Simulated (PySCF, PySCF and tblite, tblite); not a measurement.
# C5H10: conformers and averaged spectra, part 3 of 4

PySCF and tblite. Atoms count from 0. The steps go on from the part before.

### 14 Averages: properties at PBE0/pcSseg-1 in chloroform

What the job is given:

```
{"job": {"study": "conf", "smiles": "C=CCCC", "search": {"seed": 1493, "n_embed": 90, "ff_keep": 18, "window": 4.0, "nmax": 6, "temps": [150, 200, 250, 298.15, 320], "t_ref": 298.15, "order": 0.0005, "w0": 200.0, "geom": true}, "level": {"nmr": {"xc": "PBE0", "basis": "pcSseg-1", "solvent": "chloroform"}}, "kind": "conf"}, "charge": 0, "multiplicity": 1}
C      2.004419     0.977820     0.679241
C      1.337958     0.094332    -0.065287
C      0.312297    -0.873466     0.434784
C     -1.063122    -0.687980    -0.212802
C     -1.717527     0.643336     0.119601
H      1.837251     1.052161     1.758988
H      2.742817     1.655448     0.242437
H      1.535100     0.061586    -1.145668
H      0.662358    -1.901061     0.229774
H      0.224218    -0.786000     1.531327
H     -1.718219    -1.516033     0.105591
H     -0.962190    -0.790292    -1.307934
H     -1.874119     0.748365     1.205501
H     -1.090581     1.489383    -0.202023
H     -2.698054     0.743748    -0.369958
```

Standard output:

```text
conformer  sym    E(xTB)   E(DFT)   G(298.15 K)  weight  dipole/D
    1     C1      0.000    0.000    0.000   0.3626    0.514
    2     C1      0.110    0.112    0.038   0.3400    0.514
    3     C1      0.740    0.673    0.618   0.1278    0.517
    4     Cs      0.886    0.229    0.674   0.1163    0.558
    5     C1      1.549    0.978    1.136   0.0534    0.588

mean shielding (ppm) by class
class atoms           150 K      200 K      250 K   298.15 K      320 K
  0 C  0             62.381     62.509     62.598     62.661     62.685
  1 C  1             34.336     34.414     34.487     34.548     34.573
  2 C  2            144.847    144.951    145.049    145.132    145.165
  3 C  3            159.961    159.989    160.024    160.059    160.075
  4 C  4            169.708    169.731    169.766    169.801    169.816
  5 H  5             25.864     25.866     25.868     25.869     25.869
  6 H  6             25.924     25.923     25.922     25.921      25.92
  7 H  7             25.145     25.124     25.109     25.097     25.093
  8 H  8,9            29.23      29.23      29.23     29.228     29.228
  9 H  10,11         29.945     29.941     29.936     29.932      29.93
 10 H  12,13,14       30.31     30.304     30.299     30.297     30.296
```

The search (ETKDG and KDG, MMFF94s, GFN2-xTB) embedded 90 structures, kept 5 distinct ones after the force field and 5 after xTB; 5 were carried on (window 4.0 kcal/mol at the search's own energies). Energies: PBE0/pcSseg-1 in chloroform with D3(BJ).

The conformers at 298 K:

| no. | group | mirror pair | ΔE xTB | ΔE DFT | ΔG | weight (%) | μ (D) | C0–C1–C2–C3 (°) | C1–C2–C3–C4 (°) | A, B, C (GHz) |
| --- | --- | --- | --- | --- | --- | --- | --- | --- | --- | --- |
| 1 | C1 | yes | 0.00 | 0.00 | 0.00 | 36.3 | 0.51 | 120 | -65 | 9.12, 3.01, 2.56 |
| 2 | C1 | yes | 0.11 | 0.11 | 0.04 | 34.0 | 0.51 | -119 | -179 | 18.22, 2.12, 2.09 |
| 3 | C1 | yes | 0.74 | 0.67 | 0.62 | 12.8 | 0.52 | 115 | 64 | 11.62, 2.60, 2.38 |
| 4 | Cs | no | 0.89 | 0.23 | 0.67 | 11.6 | 0.56 | 0 | 180 | 14.00, 2.51, 2.21 |
| 5 | C1 | yes | 1.55 | 0.98 | 1.14 | 5.3 | 0.59 | -12 | -71 | 8.08, 3.41, 2.79 |

Energies in kcal/mol. ΔG holds xTB vibrations and rotation, symmetry numbers and mirror pairs.

Weights (%) by temperature:

| no. | 150 K | 200 K | 250 K | 298 K | 320 K |
| --- | --- | --- | --- | --- | --- |
| 1 | 46.2 | 41.7 | 38.6 | 36.3 | 35.4 |
| 2 | 37.4 | 36.4 | 35.1 | 34.0 | 33.5 |
| 3 | 4.8 | 8.0 | 10.7 | 12.8 | 13.6 |
| 4 | 10.4 | 11.2 | 11.6 | 11.6 | 11.6 |
| 5 | 1.2 | 2.6 | 4.1 | 5.3 | 5.9 |

How the weights hang on the way they are made:

| scheme | 1 | 2 | 3 | 4 | 5 | mean μ (D) |
| --- | --- | --- | --- | --- | --- | --- |
| DFT free energy | 36 | 34 | 13 | 12 | 5 | 0.52 |
| DFT energy, symmetry counted | 37 | 31 | 12 | 13 | 7 | 0.53 |
| DFT energy alone | 33 | 27 | 11 | 22 | 6 | 0.53 |
| xTB energy, symmetry counted | 43 | 36 | 12 | 5 | 3 | 0.52 |
| xTB free energy | 41 | 39 | 13 | 4 | 2 | 0.52 |
| lowest conformer only | 100 | 0 | 0 | 0 | 0 | 0.51 |
| equal weights | 20 | 20 | 20 | 20 | 20 | 0.54 |
| conformers found from three starts alone | 44 | 41 | 15 | 0 | 0 | 0.51 |

Shifts against references run at the same level (13C TMS 185.2, 1H TMS 31.25 ppm of shielding), by class of atoms, at 298 K:

| atoms | environment | no. 1 | no. 2 | no. 3 | average | measured |
| --- | --- | --- | --- | --- | --- | --- |
| C1 | alkene CH | 150.8 | 151.2 | 149.8 | 150.6 | – |
| C0 | terminal =CH2 carbon | 124.3 | 122.0 | 123.1 | 122.5 | – |
| C2 | allylic sp3 CH2 | 39.8 | 41.9 | 39.6 | 40.0 | 36.2 |
| C3 | sp3 CH2 | 24.2 | 27.5 | 27.5 | 25.1 | 22.4 |
| C4 | methyl carbon | 14.5 | 16.7 | 14.3 | 15.4 | 13.6 |
| H7 | hydrogen on an alkene CH | 5.95 | 6.15 | 6.43 | 6.15 | – |
| H5 | hydrogen on a terminal =CH2 carbon | 5.41 | 5.39 | 5.39 | 5.38 | – |
| H6 | hydrogen on a terminal =CH2 carbon | 5.37 | 5.26 | 5.33 | 5.33 | – |
| H8, H9 | hydrogen on an allylic sp3 CH2 | 2.09 | 1.92 | 2.04 | 2.02 | 2.02 |
| H10, H11 | hydrogen on an sp3 CH2 | 1.35 | 1.22 | 1.36 | 1.32 | 1.43 |
| H12, H13, H14 | hydrogen on a methyl carbon | 0.85 | 1.01 | 1.01 | 0.95 | 0.91 |

Measured: solution, not stated per compound (mostly CDCl3 or CCl4); Pretsch, Buehlmann, Badertscher, Structure Determination of Organic Compounds, 4th ed. (2009).

Effective distances for nuclear Overhauser effects, ⟨r⁻⁶⟩^(−1/6) over all pairs of two classes (Å): H5···H6 1.87; H6···H7 2.43; H8···H10 2.62; H10···H12 2.63; H7···H8 2.68; H5···H8 2.77; H7···H10 3.00; H8···H12 3.07.

### 15 Shieldings, conformer 1: LDA/pcSseg-1

What the job is given:

```
{"job": {"xc": "LDA", "basis": "pcSseg-1", "kind": "nmr", "pop": false}, "charge": 0, "multiplicity": 1}
C      2.004419     0.977820     0.679241
C      1.337958     0.094332    -0.065287
C      0.312297    -0.873466     0.434784
C     -1.063122    -0.687980    -0.212802
C     -1.717527     0.643336     0.119601
H      1.837251     1.052161     1.758988
H      2.742817     1.655448     0.242437
H      1.535100     0.061586    -1.145668
H      0.662358    -1.901061     0.229774
H      0.224218    -0.786000     1.531327
H     -1.718219    -1.516033     0.105591
H     -0.962190    -0.790292    -1.307934
H     -1.874119     0.748365     1.205501
H     -1.090581     1.489383    -0.202023
H     -2.698054     0.743748    -0.369958
```

Standard output:

```text
coarse grid: 11632 points
cycle   1  E = -194.4648519974  dE =  1.365e-01  |g| = 6.197e-01  |ddm| = 3.242e+00
cycle   2  E = -194.3099536329  dE =  1.549e-01  |g| = 9.776e-01  |ddm| = 1.402e+00
cycle   3  E = -194.5708693657  dE = -2.609e-01  |g| = 8.903e-02  |ddm| = 9.402e-01
cycle   4  E = -194.5719516950  dE = -1.082e-03  |g| = 6.011e-02  |ddm| = 1.201e-01
cycle   5  E = -194.5728774190  dE = -9.257e-04  |g| = 1.465e-02  |ddm| = 5.433e-02
cycle   6  E = -194.5729280850  dE = -5.067e-05  |g| = 5.170e-03  |ddm| = 1.610e-02
cycle   7  E = -194.5729348062  dE = -6.721e-06  |g| = 6.937e-04  |ddm| = 4.911e-03
final grid: 109760 points
cycle   8  E = -194.6325607157  dE = -4.265e-05  |g| = 4.451e-03  |ddm| = 2.773e-02
cycle   9  E = -194.6325535456  dE =  7.170e-06  |g| = 6.867e-03  |ddm| = 9.369e-03
cycle  10  E = -194.6325660335  dE = -1.249e-05  |g| = 2.774e-04  |ddm| = 5.834e-03
cycle  11  E = -194.6325660449  dE = -1.145e-08  |g| = 1.740e-04  |ddm| = 3.946e-04
cycle  12  E = -194.6325660517  dE = -6.811e-09  |g| = 6.270e-05  |ddm| = 1.787e-04
cycle  13  E = -194.6325660526  dE = -8.537e-10  |g| = 2.775e-05  |ddm| = 6.791e-05
converged SCF energy = -194.6325660526

GIAO shielding tensors (ppm)
atom      isotropic    diamagn.    paramagn.     s11        s22        s33       span
  0 C       52.241     254.227    -201.986    -60.651     69.293    148.080    208.731
  1 C       26.392     256.826    -230.434    -90.601     25.549    144.227    234.828
  2 C      137.556     248.177    -110.621    124.171    137.657    150.840     26.668
  3 C      156.274     247.905     -91.631    150.814    153.803    164.207     13.393
  4 C      167.496     248.125     -80.629    153.338    167.064    182.087     28.749
  5 H       25.382      30.602      -5.221     21.907     25.210     29.028      7.120
  6 H       25.442      28.584      -3.142     22.441     24.762     29.123      6.682
  7 H       24.882      31.337      -6.455     22.412     24.788     27.446      5.034
  8 H       28.200      29.521      -1.321     24.011     26.923     33.665      9.654
  9 H       29.104      31.614      -2.510     25.867     28.485     32.961      7.094
 10 H       29.297      29.725      -0.427     24.571     27.910     35.410     10.839
 11 H       29.509      30.796      -1.287     25.131     28.225     35.171     10.041
 12 H       30.362      29.714       0.647     26.606     28.054     36.424      9.818
 13 H       29.695      30.396      -0.701     25.163     29.488     34.435      9.272
 14 H       29.861      28.187       1.674     25.441     27.223     36.919     11.478
```

It took 14 s on 1 thread of Intel Xeon Platinum 8375C at 2.90GHz, shared host; peak memory 0.69 GiB.

In short: HOMO -6.40 eV, LUMO -0.88 eV; dipole 0.41 D.

### 16 Single-point energy, conformer 1: OLYP/def2-SVPD

The job, as its differences from that of step 15:

```diff
@@ -1,2 +1,2 @@
-{"job": {"xc": "LDA", "basis": "pcSseg-1", "kind": "nmr", "pop": false}, "charge": 0, "multiplicity": 1}
+{"job": {"xc": "OLYP", "basis": "def2-SVPD", "kind": "sp"}, "charge": 0, "multiplicity": 1}
 C      2.004419     0.977820     0.679241
```

Standard output:

```text
coarse grid: 11632 points
cycle   1  E = -196.2049460809  dE =  7.013e-02  |g| = 5.215e-01  |ddm| = 5.375e+00
cycle   2  E = -196.0856911111  dE =  1.193e-01  |g| = 8.306e-01  |ddm| = 2.496e+00
cycle   3  E = -196.2879359145  dE = -2.022e-01  |g| = 7.666e-02  |ddm| = 1.564e+00
cycle   4  E = -196.2885991872  dE = -6.633e-04  |g| = 5.753e-02  |ddm| = 2.317e-01
cycle   5  E = -196.2894634336  dE = -8.642e-04  |g| = 1.478e-02  |ddm| = 1.091e-01
cycle   6  E = -196.2895216903  dE = -5.826e-05  |g| = 3.909e-03  |ddm| = 3.575e-02
cycle   7  E = -196.2895255299  dE = -3.840e-06  |g| = 1.022e-03  |ddm| = 9.347e-03
final grid: 109760 points
cycle   8  E = -196.3103503705  dE = -4.572e-05  |g| = 1.083e-02  |ddm| = 3.436e-01
cycle   9  E = -196.3103000113  dE =  5.036e-05  |g| = 1.719e-02  |ddm| = 3.902e-02
cycle  10  E = -196.3103827062  dE = -8.269e-05  |g| = 2.570e-03  |ddm| = 2.367e-02
cycle  11  E = -196.3103845140  dE = -1.808e-06  |g| = 4.802e-04  |ddm| = 4.514e-03
cycle  12  E = -196.3103845761  dE = -6.209e-08  |g| = 9.822e-05  |ddm| = 9.757e-04
cycle  13  E = -196.3103845784  dE = -2.351e-09  |g| = 3.609e-05  |ddm| = 2.315e-04
cycle  14  E = -196.3103845787  dE = -3.324e-10  |g| = 8.293e-06  |ddm| = 8.284e-05
converged SCF energy = -196.3103845787
```

Wall time 17 s (1 thread of Intel Xeon Platinum 8375C at 2.90GHz, shared host); peak memory 0.6 GiB.

This run: HOMO -6.08 eV, LUMO -0.57 eV; dipole 0.43 D.

### 17 Shieldings, conformer 2: LDA/pcSseg-1

What the job is given:

```
{"job": {"xc": "LDA", "basis": "pcSseg-1", "kind": "nmr", "pop": false}, "charge": 0, "multiplicity": 1}
C     -2.592495    -0.083932    -0.416870
C     -1.546944     0.218807     0.353720
C     -0.168973     0.533014    -0.134857
C      0.889399    -0.442588     0.379937
C      2.292823    -0.106298    -0.097094
H     -2.505344    -0.111725    -1.508257
H     -3.573160    -0.311210     0.009429
H     -1.682081     0.230439     1.443780
H     -0.159164     0.546028    -1.238162
H      0.106762     1.554179     0.188910
H      0.616977    -1.463642     0.062954
H      0.863658    -0.455416     1.483805
H      2.354375    -0.117260    -1.197187
H      2.600105     0.897416     0.238326
H      3.033399    -0.825579     0.283960
```

Standard output:

```text
coarse grid: 11632 points
cycle   1  E = -194.4660416754  dE =  1.362e-01  |g| = 6.147e-01  |ddm| = 3.254e+00
cycle   2  E = -194.3242061479  dE =  1.418e-01  |g| = 9.468e-01  |ddm| = 1.378e+00
cycle   3  E = -194.5712514953  dE = -2.470e-01  |g| = 7.711e-02  |ddm| = 9.099e-01
cycle   4  E = -194.5720521350  dE = -8.006e-04  |g| = 5.392e-02  |ddm| = 1.135e-01
cycle   5  E = -194.5727718124  dE = -7.197e-04  |g| = 1.660e-02  |ddm| = 4.883e-02
cycle   6  E = -194.5728382978  dE = -6.649e-05  |g| = 4.552e-03  |ddm| = 1.647e-02
cycle   7  E = -194.5728435296  dE = -5.232e-06  |g| = 4.521e-04  |ddm| = 3.922e-03
final grid: 109760 points
cycle   8  E = -194.6320589329  dE = -4.039e-05  |g| = 4.315e-03  |ddm| = 2.479e-02
cycle   9  E = -194.6320510164  dE =  7.916e-06  |g| = 6.962e-03  |ddm| = 9.499e-03
cycle  10  E = -194.6320637226  dE = -1.271e-05  |g| = 1.055e-03  |ddm| = 6.218e-03
cycle  11  E = -194.6320640024  dE = -2.798e-07  |g| = 2.917e-04  |ddm| = 1.025e-03
cycle  12  E = -194.6320640232  dE = -2.086e-08  |g| = 9.557e-05  |ddm| = 2.632e-04
cycle  13  E = -194.6320640255  dE = -2.257e-09  |g| = 1.343e-05  |ddm| = 9.036e-05
cycle  14  E = -194.6320640255  dE = -4.360e-11  |g| = 2.380e-06  |ddm| = 1.471e-05
converged SCF energy = -194.6320640255

GIAO shielding tensors (ppm)
atom      isotropic    diamagn.    paramagn.     s11        s22        s33       span
  0 C       54.996     253.969    -198.973    -54.228     71.367    147.850    202.078
  1 C       26.157     255.869    -229.713    -95.959     27.423    147.007    242.966
  2 C      134.850     249.138    -114.288    114.221    131.520    158.809     44.588
  3 C      152.842     248.699     -95.857    141.051    151.377    166.098     25.047
  4 C      165.178     246.287     -81.110    153.495    157.402    184.635     31.140
  5 H       25.424      30.759      -5.335     22.219     25.055     28.998      6.779
  6 H       25.582      27.883      -2.302     22.920     24.699     29.126      6.207
  7 H       24.656      30.608      -5.952     22.278     23.983     27.706      5.428
  8 H       29.012      32.617      -3.605     25.701     28.999     32.336      6.635
  9 H       28.653      30.989      -2.336     25.204     28.316     32.439      7.235
 10 H       29.635      31.402      -1.767     25.389     29.268     34.247      8.857
 11 H       29.414      31.199      -1.784     24.892     28.993     34.358      9.467
 12 H       29.921      28.991       0.931     25.900     28.173     35.690      9.790
 13 H       29.957      28.671       1.286     26.169     27.959     35.744      9.575
 14 H       29.592      27.373       2.219     25.224     26.938     36.614     11.390
```

It took 14 s on 1 thread of Intel Xeon Platinum 8375C at 2.90GHz, shared host; peak memory 0.72 GiB.

This run: HOMO -6.39 eV, LUMO -0.84 eV; dipole 0.44 D.

### 18 Single-point energy, conformer 2: OLYP/def2-SVPD

The job, as its differences from that of step 17:

```diff
@@ -1,2 +1,2 @@
-{"job": {"xc": "LDA", "basis": "pcSseg-1", "kind": "nmr", "pop": false}, "charge": 0, "multiplicity": 1}
+{"job": {"xc": "OLYP", "basis": "def2-SVPD", "kind": "sp"}, "charge": 0, "multiplicity": 1}
 C     -2.592495    -0.083932    -0.416870
```

Standard output:

```text
coarse grid: 11632 points
cycle   1  E = -196.2071326431  dE =  6.993e-02  |g| = 5.168e-01  |ddm| = 5.597e+00
cycle   2  E = -196.0999339808  dE =  1.072e-01  |g| = 7.991e-01  |ddm| = 2.593e+00
cycle   3  E = -196.2895691753  dE = -1.896e-01  |g| = 6.147e-02  |ddm| = 1.642e+00
cycle   4  E = -196.2898206167  dE = -2.514e-04  |g| = 5.338e-02  |ddm| = 2.065e-01
cycle   5  E = -196.2905704847  dE = -7.499e-04  |g| = 1.393e-02  |ddm| = 1.031e-01
cycle   6  E = -196.2906180643  dE = -4.758e-05  |g| = 4.668e-03  |ddm| = 3.030e-02
cycle   7  E = -196.2906237534  dE = -5.689e-06  |g| = 5.997e-04  |ddm| = 1.032e-02
final grid: 109760 points
cycle   8  E = -196.3113976000  dE = -4.078e-05  |g| = 1.081e-02  |ddm| = 2.952e-01
cycle   9  E = -196.3113458181  dE =  5.178e-05  |g| = 1.727e-02  |ddm| = 4.281e-02
cycle  10  E = -196.3114295300  dE = -8.371e-05  |g| = 3.094e-03  |ddm| = 2.629e-02
cycle  11  E = -196.3114322339  dE = -2.704e-06  |g| = 3.758e-04  |ddm| = 5.218e-03
cycle  12  E = -196.3114322678  dE = -3.389e-08  |g| = 1.320e-04  |ddm| = 8.383e-04
cycle  13  E = -196.3114322723  dE = -4.538e-09  |g| = 2.336e-05  |ddm| = 3.016e-04
cycle  14  E = -196.3114322724  dE = -1.373e-10  |g| = 5.616e-06  |ddm| = 6.268e-05
converged SCF energy = -196.3114322724
```

Run time: 18 s. Hardware: 1 thread of Intel Xeon Platinum 8375C at 2.90GHz, shared host; peak memory 0.6 GiB.

Key values: HOMO -6.07 eV, LUMO -0.50 eV; dipole 0.43 D.

[end of part 3 of 4]
